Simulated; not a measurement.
# SiH2 (triplet): from Hartree-Fock to the top rungs at distance H1–H2 along a hydrogen transfer = 0.883 Å, cc-pVDZ, part 2 of 2

Gaussian basis; cc-pVDZ, core rule «outside noble gas», up to 5 orbitals frozen. The steps go on from the part before.

### Step 10. CASSCF and MRCISD+Q, 4 electrons in 4 orbitals

in.yaml

```yaml
crystal:
  periodic: [false, false, false]
  atoms:
    - {symbol: H, position_ang: [0.000000, 0.000000, -1.130000]}
    - {symbol: H, position_ang: [0.000000, 0.000000, -0.247000]}
    - {symbol: Si, position_ang: [0.000000, 0.000000, 1.377000]}
basis:
  gaussian: {orbitals: cc-pVDZ}
magnetization: {spin_polarized: false, initial_magnetization: 2}
correlation: {method: fic_mrcisd_q, electrons: outside_noble_gas, active_space: {window: {electrons: 4, orbitals: 4}}}
```

Run with:

```bash
$ dft run in.yaml --threads 1 --pin off --events-out ev --progress --plain --max-ram 2393MiB
```

What it wrote:

```text
Functional definition: HF
  name "HF"
  cite "Fock, Z. Phys. 61, 126 (1930) doi:10.1007/BF01340294"
  parent pbe
  exchange = exact_x
  correlation = 0
271 factors; integrals over basis functions are off by at most 1.1e-3 eV
mean field evaluation 1: about -7889.0800 eV, gradient 7.6e0 eV
mean field evaluation 2: about -7889.0804 eV, gradient 7.6e0 eV
mean field evaluation 4: about -7889.5133 eV, gradient 3.9e-1 eV
mean field evaluation 8: about -7889.5143 eV, gradient 5.5e-5 eV
mean field evaluation 16: about -7888.8212 eV, gradient 1.5e-5 eV
mean field evaluation 32: about -7888.8216 eV, gradient 4.9e-3 eV
mean field -7889.51425316 eV, -289.9343010987 hartree, gradient 2.9e-6 eV, S^2 2.000000; 7 other end points of the search recorded, 0 dependent functions left out
reference -7889.51425316 eV, -289.9343010987 hartree; 9, 7 occupied and 19, 21 virtual orbitals, 271 factors
state -7890.14302889 eV, -289.9574081806 hartree
contracted CI cycle   1: correlation 0.00000000 eV, 0.0000000000 hartree, residual 1.01e1 eV
contracted CI cycle   2: correlation -2.26661559 eV, -0.0832965866 hartree, residual 2.30e0 eV
contracted CI cycle   3: correlation -2.38659766 eV, -0.0877058465 hartree, residual 1.01e0 eV
contracted CI cycle   4: correlation -2.41426994 eV, -0.0887227837 hartree, residual 4.88e-1 eV
contracted CI cycle   5: correlation -2.42145524 eV, -0.0889868386 hartree, residual 2.18e-1 eV
contracted CI cycle   6: correlation -2.42266836 eV, -0.0890314202 hartree, residual 9.35e-2 eV
contracted CI cycle   7: correlation -2.42288053 eV, -0.0890392171 hartree, residual 4.45e-2 eV
contracted CI cycle   8: correlation -2.42293052 eV, -0.0890410543 hartree, residual 1.82e-2 eV
contracted CI cycle   9: correlation -2.42293919 eV, -0.0890413727 hartree, residual 7.93e-3 eV
contracted CI cycle  10: correlation -2.42294071 eV, -0.0890414287 hartree, residual 3.50e-3 eV
contracted CI cycle  11: correlation -2.42294094 eV, -0.0890414372 hartree, residual 1.18e-3 eV
state -7890.14302889 eV, -289.9574081806 hartree; corrected -7892.75069493 eV, -290.0532381402 hartree
Total energy: -7892.75069493 eV, -290.0532381402 hartree
```

Wall time 0.57 s (1 thread of Arm Neoverse V1, shared host).

From the report: 10 determinants; active occupations 1.96, 1.00, 1.00, 0.04.

### Step 11. CASSCF and NEVPT2, 4 electrons in 4 orbitals

Edit in.yaml of step 10 so:

```diff
@@ -9,2 +9,2 @@
 magnetization: {spin_polarized: false, initial_magnetization: 2}
-correlation: {method: fic_mrcisd_q, electrons: outside_noble_gas, active_space: {window: {electrons: 4, orbitals: 4}}}
+correlation: {method: sc_nevpt2, electrons: outside_noble_gas, active_space: {window: {electrons: 4, orbitals: 4}}}
```

The command is unchanged.

What it wrote:

```text
Functional definition: HF
  name "HF"
  cite "Fock, Z. Phys. 61, 126 (1930) doi:10.1007/BF01340294"
  parent pbe
  exchange = exact_x
  correlation = 0
271 factors; integrals over basis functions are off by at most 1.1e-3 eV
mean field evaluation 1: about -7889.0800 eV, gradient 7.6e0 eV
mean field evaluation 2: about -7889.0804 eV, gradient 7.6e0 eV
mean field evaluation 4: about -7889.5133 eV, gradient 3.9e-1 eV
mean field evaluation 8: about -7889.5143 eV, gradient 5.5e-5 eV
mean field evaluation 16: about -7888.8212 eV, gradient 1.5e-5 eV
mean field evaluation 32: about -7888.8216 eV, gradient 4.9e-3 eV
mean field -7889.51425316 eV, -289.9343010987 hartree, gradient 2.9e-6 eV, S^2 2.000000; 7 other end points of the search recorded, 0 dependent functions left out
reference -7889.51425316 eV, -289.9343010987 hartree; 9, 7 occupied and 19, 21 virtual orbitals, 271 factors
state -7890.14302889 eV, -289.9574081806 hartree
state -7890.14302889 eV, -289.9574081806 hartree; corrected -7891.92986348 eV, -290.0230731408 hartree
Total energy: -7891.92986348 eV, -290.0230731408 hartree
```

It took 0.3 s on 1 thread of Arm Neoverse V1, shared host.

From the report: 10 determinants; active occupations 1.96, 1.00, 1.00, 0.04.

### Step 12. CASSCF and MRCISD+Q, 6 electrons in 6 orbitals

Edit in.yaml of step 11 so:

```diff
@@ -9,2 +9,2 @@
 magnetization: {spin_polarized: false, initial_magnetization: 2}
-correlation: {method: sc_nevpt2, electrons: outside_noble_gas, active_space: {window: {electrons: 4, orbitals: 4}}}
+correlation: {method: fic_mrcisd_q, electrons: outside_noble_gas, active_space: {window: {electrons: 6, orbitals: 6}, shells: [{species: H, l: s, shell: 1}, {species: Si, l: s, shell: 3}, {species: Si, l: p, shell: 3}]}}
```

The command is unchanged.

What it wrote:

```text
Functional definition: HF
  name "HF"
  cite "Fock, Z. Phys. 61, 126 (1930) doi:10.1007/BF01340294"
  parent pbe
  exchange = exact_x
  correlation = 0
477 factors; integrals over basis functions are off by at most 2.6e-7 eV
mean field evaluation 1: about -7889.0800 eV, gradient 7.6e0 eV
mean field evaluation 2: about -7889.0804 eV, gradient 7.6e0 eV
mean field evaluation 4: about -7889.5134 eV, gradient 3.9e-1 eV
mean field evaluation 8: about -7889.5143 eV, gradient 5.8e-5 eV
mean field evaluation 16: about -7888.8212 eV, gradient 1.8e-5 eV
mean field evaluation 32: about -7888.8216 eV, gradient 4.9e-3 eV
mean field -7889.51426089 eV, -289.9343013830 hartree, gradient 2.5e-7 eV, S^2 2.000000; 7 other end points of the search recorded, 0 dependent functions left out
reference -7889.51426089 eV, -289.9343013830 hartree; 9, 7 occupied and 19, 21 virtual orbitals, 477 factors
state -7890.62136487 eV, -289.9749867038 hartree
contracted CI cycle   1: correlation 0.00000000 eV, 0.0000000000 hartree, residual 9.39e0 eV
contracted CI cycle   2: correlation -1.89944667 eV, -0.0698033776 hartree, residual 1.83e0 eV
contracted CI cycle   3: correlation -1.96106285 eV, -0.0720677305 hartree, residual 3.93e-1 eV
contracted CI cycle   4: correlation -1.96389846 eV, -0.0721719373 hartree, residual 8.87e-2 eV
contracted CI cycle   5: correlation -1.96403707 eV, -0.0721770310 hartree, residual 2.47e-2 eV
contracted CI cycle   6: correlation -1.96404797 eV, -0.0721774317 hartree, residual 6.46e-3 eV
contracted CI cycle   7: correlation -1.96404869 eV, -0.0721774579 hartree, residual 1.61e-3 eV
contracted CI cycle   8: correlation -1.96404873 eV, -0.0721774595 hartree, residual 3.84e-4 eV
state -7890.62136487 eV, -289.9749867038 hartree; corrected -7892.69153559 eV, -290.0510640743 hartree
Total energy: -7892.69153559 eV, -290.0510640743 hartree
Checks for a lower state left out: starts, orbital_swaps
```

It took 0.75 s on 1 thread of Arm Neoverse V1, shared host.

From the report: 104 determinants; active occupations 1.97, 1.94, 1.00, 1.00, 0.06, 0.03.

### Step 13. CASSCF and NEVPT2, 6 electrons in 6 orbitals

in.yaml

```yaml
crystal:
  periodic: [false, false, false]
  atoms:
    - {symbol: H, position_ang: [0.000000, 0.000000, -1.130000]}
    - {symbol: H, position_ang: [0.000000, 0.000000, -0.247000]}
    - {symbol: Si, position_ang: [0.000000, 0.000000, 1.377000]}
basis:
  gaussian: {orbitals: cc-pVDZ}
magnetization: {spin_polarized: false, initial_magnetization: 2}
correlation: {method: sc_nevpt2, electrons: outside_noble_gas, active_space: {window: {electrons: 6, orbitals: 6}, shells: [{species: H, l: s, shell: 1}, {species: Si, l: s, shell: 3}, {species: Si, l: p, shell: 3}]}}
```

Launched as before.

What it wrote:

```text
Functional definition: HF
  name "HF"
  cite "Fock, Z. Phys. 61, 126 (1930) doi:10.1007/BF01340294"
  parent pbe
  exchange = exact_x
  correlation = 0
477 factors; integrals over basis functions are off by at most 2.6e-7 eV
mean field evaluation 1: about -7889.0800 eV, gradient 7.6e0 eV
mean field evaluation 2: about -7889.0804 eV, gradient 7.6e0 eV
mean field evaluation 4: about -7889.5134 eV, gradient 3.9e-1 eV
mean field evaluation 8: about -7889.5143 eV, gradient 5.8e-5 eV
mean field evaluation 16: about -7888.8212 eV, gradient 1.8e-5 eV
mean field evaluation 32: about -7888.8216 eV, gradient 4.9e-3 eV
mean field -7889.51426089 eV, -289.9343013830 hartree, gradient 2.5e-7 eV, S^2 2.000000; 7 other end points of the search recorded, 0 dependent functions left out
reference -7889.51426089 eV, -289.9343013830 hartree; 9, 7 occupied and 19, 21 virtual orbitals, 477 factors
state -7890.62136487 eV, -289.9749867038 hartree
state -7890.62136487 eV, -289.9749867038 hartree; corrected -7892.10508685 eV, -290.0295124806 hartree
Total energy: -7892.10508685 eV, -290.0295124806 hartree
Checks for a lower state left out: starts, orbital_swaps
```

Run time: 0.42 s. Hardware: 1 thread of Arm Neoverse V1, shared host.

From the report: 104 determinants; active occupations 1.97, 1.94, 1.00, 1.00, 0.06, 0.03.

### Step 14. Full CI

in.yaml

```yaml
crystal:
  periodic: [false, false, false]
  atoms:
    - {symbol: H, position_ang: [0.000000, 0.000000, -1.130000]}
    - {symbol: H, position_ang: [0.000000, 0.000000, -0.247000]}
    - {symbol: Si, position_ang: [0.000000, 0.000000, 1.377000]}
basis:
  gaussian: {orbitals: cc-pVDZ}
magnetization: {spin_polarized: false, initial_magnetization: 2}
correlation: {method: fci, electrons: outside_noble_gas}
```

Same command.

What it wrote:

```text
Functional definition: HF
  name "HF"
  cite "Fock, Z. Phys. 61, 126 (1930) doi:10.1007/BF01340294"
  parent pbe
  exchange = exact_x
  correlation = 0
477 factors; integrals over basis functions are off by at most 2.6e-7 eV
mean field evaluation 1: about -7889.0800 eV, gradient 7.6e0 eV
mean field evaluation 2: about -7889.0804 eV, gradient 7.6e0 eV
mean field evaluation 4: about -7889.5134 eV, gradient 3.9e-1 eV
mean field evaluation 8: about -7889.5143 eV, gradient 5.8e-5 eV
mean field evaluation 16: about -7888.8212 eV, gradient 1.8e-5 eV
mean field evaluation 32: about -7888.8216 eV, gradient 4.9e-3 eV
mean field -7889.51426089 eV, -289.9343013830 hartree, gradient 2.5e-7 eV, S^2 2.000000; 7 other end points of the search recorded, 0 dependent functions left out
mean field evaluation 64: about -7889.6257 eV, gradient 1.3e0 eV
determinant -7889.51426089 eV, -289.9343013830 hartree, with singles and doubles -7892.61181593 eV, -290.0481344311 hartree
determinant -7888.82124149 eV, -289.9088333895 hartree, with singles and doubles -7891.97292843 eV, -290.0246557484 hartree
5 core orbitals not correlated: weight in the atoms' cores, before any rotation towards them, 1.000 or more for the frozen orbitals, at most 0.000 for the correlated occupied ones
reference -7889.51426089 eV, -289.9343013830 hartree; 4, 2 occupied and 19, 21 virtual orbitals, 477 factors
state -7892.69647768 eV, -290.0512456930 hartree
Total energy: -7892.69647768 eV, -290.0512456930 hartree
```

It took 3.5 s on 1 thread of Arm Neoverse V1, shared host.

From the report: 779,420 determinants, symmetry A2.

### Step 15. How many determinants matter

Natural occupations of the FCI state about the gap (report; correlated orbitals 1 to 10): 1.951, 1.903, 0.987, 0.987, 0.070, 0.025, 0.012, 0.012, 0.010, 0.010. The count of effectively unpaired electrons, Σ n²(2 − n)², is 2.07; a single determinant of this spin has 2.

### Step 16. The ladder

The yardstick is full CI for this spin, exact in this basis with these frozen cores. Rows without a time come out of other runs: HF, MP2 and CCSD of CCSD(T), CCSDT of CCSDT(Q), CASSCF and MRCISD of the multireference runs.

Differences are taken before rounding.

```
          method  energy from the lowest RHF (meV)  from FCI (meV)    time
             RHF                               0.0         +3182.2        
             UHF                            -133.1         +3049.2        
            RMP2                           -2349.1          +833.2        
            UMP2                           -2354.5          +827.8        
            CISD                           -2993.5          +188.7  0.63 s
           RCCSD                           -3097.3           +84.9        
           UCCSD                           -3101.1           +81.2        
        RCCSD(T)                           -3160.6           +21.7   0.6 s
        UCCSD(T)                           -3161.4           +20.8  0.57 s
         BCCD(T)                           -3161.0           +21.2  0.72 s
          RCCSDT                           -3179.4            +2.8        
          UCCSDT                           -3179.7            +2.6        
          CISDTQ                           -3179.7            +2.5     2 s
       RCCSDT(Q)                           -3181.7            +0.5   2.8 s
       UCCSDT(Q)                           -3181.9            +0.4   2.6 s
     CASSCF pair                            -628.8         +2553.4        
     NEVPT2 pair                           -2415.6          +766.6   0.3 s
     MRCISD pair                           -3051.7          +130.5        
   MRCISD+Q pair                           -3236.4           -54.2  0.57 s
  CASSCF valence                           -1107.1         +2075.1        
  NEVPT2 valence                           -2590.8          +591.4  0.42 s
  MRCISD valence                           -3071.2          +111.1        
MRCISD+Q valence                           -3177.3            +4.9  0.75 s
             FCI                           -3182.2               0   3.5 s
```

Among the levels timed on like hardware and quicker than the yardstick, those that no quicker one beats, quickest first: NEVPT2 pair (0.3 s, +766.6 meV); NEVPT2 valence (0.42 s, +591.4 meV); UCCSD(T) (0.57 s, +20.8 meV); MRCISD+Q valence (0.75 s, +4.9 meV); CISDTQ (2 s, +2.5 meV); UCCSDT(Q) (2.6 s, +0.4 meV). Runs this short are mostly start-up, so their order is noise.

### Step 17. Summary of results

What follows sums up all 2 parts.

```
                         quantity                                                                                        value
         FCI below the RHF energy                                                                                   -3.1822 eV
                    RMP2 from FCI                                                                                   +833.2 meV
                    UMP2 from FCI                                                                                   +827.8 meV
                   RCCSD from FCI                                                                                    +84.9 meV
                RCCSD(T) from FCI                                                                                    +21.7 meV
                UCCSD(T) from FCI                                                                                    +20.8 meV
               RCCSDT(Q) from FCI                                                                                     +0.5 meV
               UCCSDT(Q) from FCI                                                                                     +0.4 meV
             NEVPT2 pair from FCI                                                                                   +766.6 meV
           MRCISD+Q pair from FCI                                                                                    -54.2 meV
          NEVPT2 valence from FCI                                                                                   +591.4 meV
levels within 1 kcal/mol (43 meV)  RCCSD(T), UCCSD(T), BCCD(T), RCCSDT, UCCSDT, CISDTQ, RCCSDT(Q), UCCSDT(Q), MRCISD+Q valence
                    T1 diagnostic                                                                                        0.025
   effectively unpaired electrons                                                                                         2.07
```

RCCSD(T) lands +21.7 meV from the yardstick (0.7 % of the correlation energy). MRCISD+Q pair falls below full CI: the +Q correction isn't variational, and the cores differ from full CI's. One determinant dominates. Of the multireference levels listed MRCISD+Q valence comes nearest in total energy (+4.9 meV), which doesn't show that its space is the better one. These misses are within one basis, not against nature; the frozen cores of restricted and unrestricted runs differ, which can shift their rows.
